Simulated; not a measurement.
**C₂H₃FS₂: one molecule under many settings**

How do the results and run time of C₂H₃FS₂ respond when the settings are drawn wide?

The runs use an electronic-structure code, Gaussian basis; the settings change from run to run.

### 1 The geometry

An earlier PBE0-D4 in a triple-zeta def2 set relaxation fixed the geometry.

SMILES `FC1SCS1`, 8 atoms, charge 0, spin multiplicity 1.

Atoms are counted from 1 here; the program's logs count them from 0.

Bond lengths: F1–C2 1.369 Å, C2–S3 1.806 Å, C2–S5 1.806 Å, C2–H6 1.090 Å, S3–C4 1.814 Å, C4–S5 1.814 Å, C4–H7 1.088 Å, C4–H8 1.089 Å. Angles: F1–C2–S3 113.5°, F1–C2–S5 113.5°, F1–C2–H6 106.7°, S3–C2–S5 94.9°, S3–C2–H6 114.1°, S5–C2–H6 114.1°, C2–S3–C4 85.0°, S3–C4–S5 94.4°, S3–C4–H7 112.1°, S3–C4–H8 113.3°, S5–C4–H7 112.1°, S5–C4–H8 113.3°, H7–C4–H8 110.7°, C2–S5–C4 85.0°.

Coordinates:

```xyz
8

F    -1.92762    0.25063    1.05364
C    -0.71632    0.71100    0.61346
S     0.67348   -0.33080    1.10842
C     0.81176   -0.71302   -0.65913
S    -0.45894    0.48055   -1.15926
H    -0.63648    1.74653    0.94409
H     1.79203   -0.45811   -1.05744
H     0.55420   -1.74397   -0.89937
```

### 2 PBEsol/6-31++G**

Options: atoms shaken by 0.03 Å, density fitting with def2-universal-jkfit, relativity set to none, high accuracy.

Input file in.yaml:

```yaml
crystal:
  periodic: [false, false, false]
  atoms:
    - {symbol: F, position_ang: [-1.900615, 0.256529, 1.039003]}
    - {symbol: C, position_ang: [-0.722855, 0.696109, 0.584843]}
    - {symbol: S, position_ang: [0.676498, -0.282729, 1.099297]}
    - {symbol: C, position_ang: [0.785391, -0.739375, -0.668830]}
    - {symbol: S, position_ang: [-0.486746, 0.517703, -1.166944]}
    - {symbol: H, position_ang: [-0.622516, 1.820866, 0.922463]}
    - {symbol: H, position_ang: [1.705135, -0.469535, -1.089791]}
    - {symbol: H, position_ang: [0.546510, -1.762681, -0.899857]}
basis:
  gaussian: {orbitals: "6-31++G**", fitting: {mean_field: def2-universal-jkfit}}
hamiltonian: {xc: {name: PBEsol}, pseudopotentials: {relativity: none}}
accuracy: high
```

The run is started by

```
dft run in.yaml --threads 2 --pin off --events-out ev --progress --plain --max-ram 4352MiB
```

What it wrote:

```text
Functional definition: PBEsol
  name "PBEsol"
  cite "Perdew et al., Phys. Rev. Lett. 100, 136406 (2008) doi:10.1103/PhysRevLett.100.136406"
  cite "Perdew, Burke & Ernzerhof, Phys. Rev. Lett. 77, 3865 (1996) doi:10.1103/PhysRevLett.77.3865"
  parent pbesol
  exchange = pbesol_x
  correlation = pbesol_c
537 factors; integrals over basis functions are off by at most 2.6e-1 eV
mean field evaluation 1: about -26433.9056 eV, gradient 6.2e1 eV
mean field evaluation 2: about -26411.1078 eV, gradient 1.1e2 eV
mean field evaluation 4: about -26443.0206 eV, gradient 5.5e0 eV
mean field evaluation 8: about -26443.0860 eV, gradient 1.4e-1 eV
mean field evaluation 16: about -26443.0860 eV, gradient 1.8e-5 eV
mean field -26443.08604742 eV, -971.7654884752 hartree, gradient 1.9e-8 eV, S^2 0.000000; 0 other end points of the search recorded, 0 dependent functions left out
reference -26443.08605337 eV, -971.7654886940 hartree; 28, 28 occupied and 93, 93 virtual orbitals, 537 factors
Total energy: -26443.08605337 eV, -971.7654886940 hartree
```

It took 2.9 s on 2 threads of Intel Xeon 6975P-C, shared host.

### 3 BCCD(T)/def2-SVP

Set apart from the defaults: charge -1, multiplicity 2.

Input file in.yaml:

```yaml
crystal:
  periodic: [false, false, false]
  atoms:
    - {symbol: F, position_ang: [-1.927623, 0.250627, 1.053635]}
    - {symbol: C, position_ang: [-0.716323, 0.710998, 0.613459]}
    - {symbol: S, position_ang: [0.673476, -0.330801, 1.108417]}
    - {symbol: C, position_ang: [0.811758, -0.713024, -0.659127]}
    - {symbol: S, position_ang: [-0.458942, 0.480551, -1.159256]}
    - {symbol: H, position_ang: [-0.636481, 1.746534, 0.944092]}
    - {symbol: H, position_ang: [1.792030, -0.458111, -1.057444]}
    - {symbol: H, position_ang: [0.554203, -1.743972, -0.899374]}
basis:
  gaussian: {orbitals: def2-SVP}
total_charge: -1
magnetization: {spin_polarized: true, initial_magnetization: 1}
hamiltonian: {xc: {name: HF}}
correlation: {method: bccd_t}
```

Same command.

What it wrote, shortened:

```text
Functional definition: HF
  name "HF"
  cite "Fock, Z. Phys. 61, 126 (1930) doi:10.1007/BF01340294"
  parent pbe
[...]
894 factors; integrals over basis functions are off by at most 1.5e-3 eV
[...]
mean field -26434.65487284 eV, -971.4556485244 hartree, gradient 2.8e-6 eV, S^2 0.773693; 2 other end points of the search recorded, 0 dependent functions left out
determinant -26434.65487284 eV, -971.4556485244 hartree, with singles and doubles -26455.60836847 eV, -972.2256752858 hartree
determinant -26432.81395096 eV, -971.3879958928 hartree, with singles and doubles -26453.89913198 eV, -972.1628620033 hartree
determinant -26432.27195119 eV, -971.3680777688 hartree, with singles and doubles -26453.29260318 eV, -972.1405724813 hartree
13 core orbitals not correlated: weight in the atoms' cores, before any rotation towards them, 1.000 or more for the frozen orbitals, at most 0.000 for the correlated occupied ones
reference -26434.65487284 eV, -971.4556485244 hartree; 16, 15 occupied and 64, 65 virtual orbitals, 894 factors
second order -19.96376239 eV of doubles, -0.00000000 eV of singles
cycle   1  -20.91535052 eV  change    3.8e-2 eV  update   9.8e-3
[...]
cycle   9  -20.91380803 eV  change   -2.1e-6 eV  update   1.8e-5
perturbative correction -0.74660986 eV, -0.0274374063 hartree
Total energy: -26456.31529074 eV, -972.2516542000 hartree
```

Wall time 28 s (2 threads of Intel Xeon 6975P-C, shared host); peak memory 0.72 GiB.

⟨S²⟩ 0.774.

### 4 LC-wPBE/def2-SVP

This run has high accuracy.

in.yaml: that of step 3 with these lines changed.

```diff
@@ -13,5 +13,4 @@
   gaussian: {orbitals: def2-SVP}
-total_charge: -1
-magnetization: {spin_polarized: true, initial_magnetization: 1}
-hamiltonian: {xc: {name: HF}}
-correlation: {method: bccd_t}
+hamiltonian: {xc: {name: LC-wPBE}}
+accuracy: high
+output: {forces: true}
```

The command is unchanged.

What it wrote, shortened:

```text
Functional definition: LC-wPBE
  name "LC-wPBE"
  cite "Vydrov & Scuseria, J. Chem. Phys. 125, 234109 (2006) doi:10.1063/1.2409292"
  cite "Heyd & Scuseria, J. Chem. Phys. 120, 7274 (2004) doi:10.1063/1.1668634"
  cite "Ernzerhof & Perdew, J. Chem. Phys. 109, 3313 (1998) doi:10.1063/1.476928"
  cite "Perdew, Burke & Ernzerhof, Phys. Rev. Lett. 77, 3865 (1996) doi:10.1103/PhysRevLett.77.3865"
  parent pbe
[...]
2099 factors; integrals over basis functions are off by at most 3.9e-9 eV
517 factors; integrals over basis functions are off by at most 2.1e-9 eV
[...]
mean field -26489.86648598 eV, -973.4846378834 hartree, gradient 1.3e-8 eV, S^2 0.000000; 0 other end points of the search recorded, 0 dependent functions left out
[...]
reference -26489.86648598 eV, -973.4846378834 hartree; 28, 28 occupied and 65, 65 virtual orbitals, 2099 factors
Total energy: -26489.86648598 eV, -973.4846378834 hartree
Atom 0 at    -1.927623     0.250627     1.053635 Å, force     0.351151     0.094216    -0.141646 eV/Å
Atom 1 at    -0.716323     0.710998     0.613459 Å, force    -0.325351    -0.538496    -0.030197 eV/Å
Atom 2 at     0.673476    -0.330801     1.108417 Å, force     0.016925    -0.030193     0.049480 eV/Å
Atom 3 at     0.811758    -0.713024    -0.659127 Å, force    -0.320114     0.372351     0.293080 eV/Å
Atom 4 at    -0.458942     0.480551    -1.159256 Å, force    -0.032914     0.005516    -0.050324 eV/Å
Atom 5 at    -0.636481     1.746534     0.944092 Å, force     0.083713     0.342230     0.080642 eV/Å
Atom 6 at     1.792030    -0.458111    -1.057444 Å, force     0.288544     0.045255    -0.127899 eV/Å
Atom 7 at     0.554203    -1.743972    -0.899374 Å, force    -0.061954    -0.290880    -0.073136 eV/Å
Dipole moment:     0.324354     0.024111    -0.153347 e Å
```

Run time: 6.5 s. Hardware: 2 threads of Intel Xeon 6975P-C, shared host.

Largest force 0.630 eV/Å, dipole 1.73 D.

### 5 B2PLYP/x2c-TZVPPall

Options: multiplicity 3, the search for lower states set to light.

in.yaml: that of step 4 with these lines changed.

```diff
@@ -12,5 +12,5 @@
 basis:
-  gaussian: {orbitals: def2-SVP}
-hamiltonian: {xc: {name: LC-wPBE}}
-accuracy: high
-output: {forces: true}
+  gaussian: {orbitals: x2c-TZVPPall}
+magnetization: {spin_polarized: true, initial_magnetization: 2}
+hamiltonian: {xc: {name: B2PLYP}}
+scf: {lower_state_search: light}
```

Same command.

What it wrote, shortened:

```text
Functional definition: B2PLYP
  name "B2PLYP"
  cite "Grimme, J. Chem. Phys. 124, 034108 (2006) doi:10.1063/1.2148954"
  cite "Becke, Phys. Rev. A 38, 3098 (1988) doi:10.1103/PhysRevA.38.3098"
  cite "Lee, Yang & Parr, Phys. Rev. B 37, 785 (1988) doi:10.1103/PhysRevB.37.785"
[...]
1350 factors; integrals over basis functions are off by at most 1.2e-3 eV
[...]
mean field -26552.23721199 eV, -975.7767197880 hartree, gradient 9.3e-6 eV, S^2 2.014935; 6 other end points of the search recorded, 0 dependent functions left out
13 core orbitals not correlated: weight in the atoms' cores, before any rotation towards them, 1.000 or more for the frozen orbitals, at most 0.000 for the correlated occupied ones
reference -26552.23736624 eV, -975.7767254563 hartree; 16, 14 occupied and 190, 192 virtual orbitals, 1350 factors
second order -30.64683178 eV of doubles, -0.00000000 eV of singles
Total energy: -26560.51201082 eV, -976.0808130359 hartree
Relativity: scalar
```

Run time: 38 s. Hardware: 2 threads of Intel Xeon 6975P-C, shared host; peak memory 0.77 GiB.

⟨S²⟩ 2.015.

### 6 B2GP-PLYP/ANO-RCC-VTZP

Options: density fitting with def2-universal-jkfit.

in.yaml: that of step 5 with these lines changed.

```diff
@@ -12,5 +12,3 @@
 basis:
-  gaussian: {orbitals: x2c-TZVPPall}
-magnetization: {spin_polarized: true, initial_magnetization: 2}
-hamiltonian: {xc: {name: B2PLYP}}
-scf: {lower_state_search: light}
+  gaussian: {orbitals: ANO-RCC-VTZP, fitting: {mean_field: def2-universal-jkfit}}
+hamiltonian: {xc: {name: B2GP-PLYP}}
```

The command is unchanged.

What it wrote, shortened:

```text
Functional definition: B2GP-PLYP
  name "B2GP-PLYP"
  cite "Karton, Tarnopolsky, Lamère, Schatz & Martin, J. Phys. Chem. A 112, 12868 (2008) doi:10.1021/jp801805p"
  cite "Becke, Phys. Rev. A 38, 3098 (1988) doi:10.1103/PhysRevA.38.3098"
  cite "Lee, Yang & Parr, Phys. Rev. B 37, 785 (1988) doi:10.1103/PhysRevB.37.785"
[...]
537 factors; integrals over basis functions are off by at most 5.0e-1 eV
[...]
mean field -26551.35930064 eV, -975.7444571408 hartree, gradient 2.9e-6 eV, S^2 0.000000; 0 other end points of the search recorded, 0 dependent functions left out
13 core orbitals not correlated: weight in the atoms' cores, before any rotation towards them, 1.000 or more for the frozen orbitals, at most 0.000 for the correlated occupied ones
reference -26551.35943994 eV, -975.7444622601 hartree; 15, 15 occupied and 172, 172 virtual orbitals, 537 factors
second order -29.17423829 eV of doubles, -0.00000000 eV of singles
Total energy: -26561.86216573 eV, -976.1304303137 hartree
Relativity: scalar
```

Wall time 7 s (2 threads of Intel Xeon 6975P-C, shared host).

### 7 PBE-QIDH/6-31++G**

Options: a grid of angular degree 23.

in.yaml: that of step 6 with these lines changed.

```diff
@@ -12,3 +12,4 @@
 basis:
-  gaussian: {orbitals: ANO-RCC-VTZP, fitting: {mean_field: def2-universal-jkfit}}
-hamiltonian: {xc: {name: B2GP-PLYP}}
+  gaussian: {orbitals: "6-31++G**", final_grid: {core_spheres: 8, valence_spheres: 7, degree: 23}}
+hamiltonian: {xc: {name: PBE-QIDH}}
+output: {forces: true}
```

Same command.

What it wrote, shortened:

```text
Functional definition: PBE-QIDH
  name "PBE-QIDH"
  cite "Brémond, Sancho-García, Pérez-Jiménez & Adamo, J. Chem. Phys. 141, 031101 (2014) doi:10.1063/1.4890314"
  cite "Perdew, Burke & Ernzerhof, Phys. Rev. Lett. 77, 3865 (1996) doi:10.1103/PhysRevLett.77.3865"
[...]
1055 factors; integrals over basis functions are off by at most 1.3e-3 eV
[...]
mean field -26481.68013075 eV, -973.1837948776 hartree, gradient 5.7e-6 eV, S^2 0.000000; 0 other end points of the search recorded, 0 dependent functions left out
13 core orbitals not correlated: weight in the atoms' cores, before any rotation towards them, 1.000 or more for the frozen orbitals, at most 0.000 for the correlated occupied ones
reference -26481.68015477 eV, -973.1837957604 hartree; 15, 15 occupied and 93, 93 virtual orbitals, 1055 factors
second order -21.78552286 eV of doubles, -0.00000000 eV of singles
[...]
Total energy: -26488.94199573 eV, -973.4506634932 hartree
Atom 0 at    -1.927623     0.250627     1.053635 Å, force    -0.088548    -0.046838     0.027460 eV/Å
Atom 1 at    -0.716323     0.710998     0.613459 Å, force     0.381416     0.099297    -0.154942 eV/Å
Atom 2 at     0.673476    -0.330801     1.108417 Å, force    -0.002736    -0.059125     0.194156 eV/Å
Atom 3 at     0.811758    -0.713024    -0.659127 Å, force     0.004588     0.018948     0.004488 eV/Å
Atom 4 at    -0.458942     0.480551    -1.159256 Å, force    -0.157868     0.052024    -0.116495 eV/Å
Atom 5 at    -0.636481     1.746534     0.944092 Å, force    -0.051821    -0.162222    -0.032163 eV/Å
Atom 6 at     1.792030    -0.458111    -1.057444 Å, force    -0.118686    -0.042353     0.044115 eV/Å
Atom 7 at     0.554203    -1.743972    -0.899374 Å, force     0.033655     0.140270     0.033381 eV/Å
Dipole moment:     0.373940     0.015123    -0.181325 e Å
```

Wall time 5.5 s (2 threads of Intel Xeon 6975P-C, shared host).

Largest force 0.423 eV/Å, dipole 2.00 D.

### 8 HF/ANO-RCC-VTZP

in.yaml: that of step 7 with these lines changed.

```diff
@@ -12,4 +12,3 @@
 basis:
-  gaussian: {orbitals: "6-31++G**", final_grid: {core_spheres: 8, valence_spheres: 7, degree: 23}}
-hamiltonian: {xc: {name: PBE-QIDH}}
-output: {forces: true}
+  gaussian: {orbitals: ANO-RCC-VTZP}
+hamiltonian: {xc: {name: HF}}
```

Same command.

What it wrote:

```text
Functional definition: HF
  name "HF"
  cite "Fock, Z. Phys. 61, 126 (1930) doi:10.1007/BF01340294"
  parent pbe
  exchange = exact_x
  correlation = 0
1908 factors; their error is unknown
mean field evaluation 1: about -26510.2536 eV, gradient 2.8e1 eV
mean field evaluation 2: about -26511.8933 eV, gradient 1.6e1 eV
mean field evaluation 4: about -26512.3800 eV, gradient 6.5e-1 eV
mean field evaluation 8: about -26513.2636 eV, gradient 6.1e-1 eV
mean field -26513.26384801 eV, -974.3444750785 hartree, gradient 1.8e-5 eV, S^2 0.000000; 0 other end points of the search recorded, 0 dependent functions left out
reference -26513.26384801 eV, -974.3444750785 hartree; 28, 28 occupied and 172, 172 virtual orbitals, 1908 factors
Total energy: -26513.26384801 eV, -974.3444750785 hartree
Relativity: scalar
```

Run time: 4.3 s. Hardware: 2 threads of Intel Xeon 6975P-C, shared host; peak memory 0.52 GiB.

### 9 rPW86-PBE/cc-pVDZ

Options: rVV10 dispersion.

in.yaml: that of step 8 with these lines changed.

```diff
@@ -12,3 +12,4 @@
 basis:
-  gaussian: {orbitals: ANO-RCC-VTZP}
-hamiltonian: {xc: {name: HF}}
+  gaussian: {orbitals: cc-pVDZ}
+hamiltonian: {xc: {name: rPW86-PBE}, dispersion: rvv10}
+output: {forces: true}
```

The command is unchanged.

What it wrote, shortened:

```text
Functional definition: rPW86-PBE+rVV10
  name "rPW86-PBE+rVV10"
  cite "Murray, Lee & Langreth, J. Chem. Theory Comput. 5, 2754 (2009) doi:10.1021/ct900365q"
  cite "Perdew, Burke & Ernzerhof, Phys. Rev. Lett. 77, 3865 (1996) doi:10.1103/PhysRevLett.77.3865"
  cite "Vydrov & Van Voorhis, J. Chem. Phys. 133, 244103 (2010) doi:10.1063/1.3521275"
  cite "Sabatini, Gorni & de Gironcoli, Phys. Rev. B 87, 041108(R) (2013) doi:10.1103/PhysRevB.87.041108"
  parent "pbe"
[...]
1172 factors; their error is unknown
[...]
mean field -26532.33198958 eV, -975.0452163565 hartree, gradient 5.3e-5 eV, S^2 0.000000; 0 other end points of the search recorded, 0 dependent functions left out
[...]
reference -26532.33207207 eV, -975.0452193881 hartree; 28, 28 occupied and 65, 65 virtual orbitals, 1172 factors
Total energy: -26532.33207207 eV, -975.0452193881 hartree
Atom 0 at    -1.927623     0.250627     1.053635 Å, force    -0.960429    -0.330677     0.361301 eV/Å
Atom 1 at    -0.716323     0.710998     0.613459 Å, force     0.079407     0.266861     0.055827 eV/Å
Atom 2 at     0.673476    -0.330801     1.108417 Å, force     0.735765    -0.395787     1.168996 eV/Å
Atom 3 at     0.811758    -0.713024    -0.659127 Å, force     0.131333    -0.134677    -0.113770 eV/Å
Atom 4 at    -0.458942     0.480551    -1.159256 Å, force    -0.480977     0.475981    -1.267538 eV/Å
Atom 5 at    -0.636481     1.746534     0.944092 Å, force     0.097761     0.559818     0.151478 eV/Å
Atom 6 at     1.792030    -0.458111    -1.057444 Å, force     0.505144     0.100443    -0.216319 eV/Å
Atom 7 at     0.554203    -1.743972    -0.899374 Å, force    -0.108003    -0.541962    -0.139975 eV/Å
Dipole moment:     0.276376     0.014631    -0.132780 e Å
```

It took 4.7 s on 2 threads of Intel Xeon 6975P-C, shared host.

Largest force 1.437 eV/Å, dipole 1.47 D.

### 10 B97M-V/cc-pVTZ-DK

in.yaml: that of step 9 with these lines changed.

```diff
@@ -12,4 +12,3 @@
 basis:
-  gaussian: {orbitals: cc-pVDZ}
-hamiltonian: {xc: {name: rPW86-PBE}, dispersion: rvv10}
-output: {forces: true}
+  gaussian: {orbitals: cc-pVTZ-DK}
+hamiltonian: {xc: {name: B97M-V}}
```

Same command.

What it wrote, shortened:

```text
Functional definition: B97M-V
  name "B97M-V"
  cite "Mardirossian & Head-Gordon, J. Chem. Phys. 142, 074111 (2015) doi:10.1063/1.4907719"
  cite "Becke, J. Chem. Phys. 107, 8554 (1997) doi:10.1063/1.475007"
  cite "Vydrov & Van Voorhis, J. Chem. Phys. 133, 244103 (2010) doi:10.1063/1.3521275"
  # Of w^i u^j: cxij and so on, Table III.
[...]
  gx(w, u) = cx00 + cx01*u + cx02*u^2 + (cx10 + cx11*u)*w
  gss(w, u) = css00 + css02*u^2 + css10*w + (css32*w^3 + css42*w^4)*u^2
  gos(w, u) = cos00 + cos01*u + cos03*u^3 + cos10*w + cos32*w^3*u^2
[...]
      + integral(e_c_pw_mod_opposite_spin*gos(b97_w_opposite, b97_u_opposite)) + vv10(b, c)
1196 factors; their error is unknown
[...]
mean field -26567.85191198 eV, -976.3505494283 hartree, gradient 2.3e-5 eV, S^2 0.000000; 0 other end points of the search recorded, 0 dependent functions left out
reference -26567.85195897 eV, -976.3505511552 hartree; 28, 28 occupied and 172, 172 virtual orbitals, 1196 factors
Total energy: -26567.85195897 eV, -976.3505511552 hartree
Relativity: scalar
```

It took 9 s on 2 threads of Intel Xeon 6975P-C, shared host.

### 11 The runs in one table

```
                 level  charge  multiplicity  geometry  functions  energy (eV)   time
      PBEsol/6-31++G**       0             1    shaken        121   -26443.086  2.9 s
      BCCD(T)/def2-SVP      -1             2   relaxed         93   -26456.315   28 s
      LC-wPBE/def2-SVP       0             1   relaxed         93   -26489.866  6.5 s
   B2PLYP/x2c-TZVPPall       0             3   relaxed        219   -26560.512   38 s
B2GP-PLYP/ANO-RCC-VTZP       0             1   relaxed        200   -26561.862    7 s
    PBE-QIDH/6-31++G**       0             1   relaxed        121   -26488.942  5.5 s
       HF/ANO-RCC-VTZP       0             1   relaxed        200   -26513.264  4.3 s
     rPW86-PBE/cc-pVDZ       0             1   relaxed         93   -26532.332  4.7 s
     B97M-V/cc-pVTZ-DK       0             1   relaxed        200   -26567.852    9 s
```

### 12 Results

| quantity | value |
| --- | --- |
| runs | 9 |
| quickest | PBEsol/6-31++G**, 2.9 s |
| slowest | B2PLYP/x2c-TZVPPall, 38 s |
| spread of total energies, same state and geometry | 78.9 eV |
| dipole, same state and geometry | 1.47 to 2.00 D |

B2PLYP/x2c-TZVPPall took 13 times as long as PBEsol/6-31++G**. The jobs differ in tasks and options as well as level. The totals spread over 79 eV; they can't be compared across methods or bases. Some of these runs are scalar-relativistic and others not, which shifts the totals of all-electron atoms past neon by eV; core potentials, where a basis has them, take the core out of the total altogether. At the PBE0-D4/def2-TZVP geometry and in the same state, runs without warnings or point charges leave forces up to 1.44 eV/Å (rPW86-PBE/cc-pVDZ). At that geometry and state the dipole changes by 35 % between the lowest and highest value.
